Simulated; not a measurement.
We consider rock-salt SrTe, described by B3LYP (VWN-RPA form) (PAW).

Run with plane-wave cutoff 460 eV, 8×8×8 k mesh, Fermi–Dirac smearing 0.01 eV, scalar-relativistic PAW data made under PBE.

Computed at the level's own relaxed cell.

Question: Give the computed lattice parameter a, pressure derivative B′ of the bulk modulus, direct gap at Γ and band gap.

Answer: 
- lattice parameter a = 6.789 Å
- pressure derivative B′ of the bulk modulus = 4.2
- direct gap at Γ = 3.92 eV
- band gap = 3.10 eV (on the SCF k mesh)

Measured, for comparison: lattice constant a 6.659 Å (temperature not stated, no zero-point or thermal correction, our sources range from 6.640 to 6.659; as tabulated in Roshan et al. (2021), arXiv:2110.13857). Computed (rounded) less measured: lattice constant a +2.0 % (+2.0 % to +2.2 % over the range).

Spin–orbit coupling is not included; with these elements it can move the gap by several tenths of an eV or more.

Computing time: about 30 core-minutes (a rough figure).
